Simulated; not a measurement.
With r²SCAN (plane waves, PAW), BaTiO₃ in the tetragonal phase (P4mm; Ba on 1b, Ti on 1a, O on 2c, O on 1a) relaxes to a = 3.973 Å, c = 4.112 Å. Ba has 12 nearest neighbours from 2.79 Å (cuboctahedral). Its formation energy from the elements is -3.38 eV/atom, with no fitted shifts.

It is gapped at this level: 2.23 eV (indirect). The valence maximum lies at A and the conduction minimum at Γ. The screened hybrid HSE06 puts the gap at 3.31 eV. Gap from r²SCAN with spin–orbit coupling: 2.23 eV. Electrons at the band edge weigh 0.46, 0.46, 8.8 mₑ (principal values). The hole mass is 0.84, 0.84, 23 mₑ (principal values).

The bulk modulus is 111 GPa. Perturbation theory gives ε∞ = 5.69 (xx = yy), 4.99 (zz). Born charges are Ba +2.76, Ti +6.30, O -3.16 to -2.75 e. Without the LO–TO term the highest mode at Γ lies at 551 cm⁻¹. Bader charges are Ba +1.58, Ti +2.29, O -1.30 to -1.26 e.

Measured, for comparison: gap (eV) 3.26 [optical gap; temperature not stated; as given in Jiangang He, Cesare Franchini, Journal of Physics Condensed Matter (2017), arXiv:1706.08159] against 2.23 (2.23 with spin–orbit coupling); HSE06 3.31. The calculation is for a static lattice.

Symmetry was held in the r²SCAN relaxation. At this level the phase is dynamically unstable (imaginary phonons). The run is not spin-polarised. The references are the lowest solids computed at this level, not always the standard phases (solids in place of the gases). Scalar-relativistic: spin–orbit coupling is off unless named, which matters more the heavier the elements.

Potentials: the earlier of the program's two PAW sets. The files were generated under PBE; for other functionals the program regenerates the frozen cores, and for LDA and PBEsol the local potential too.
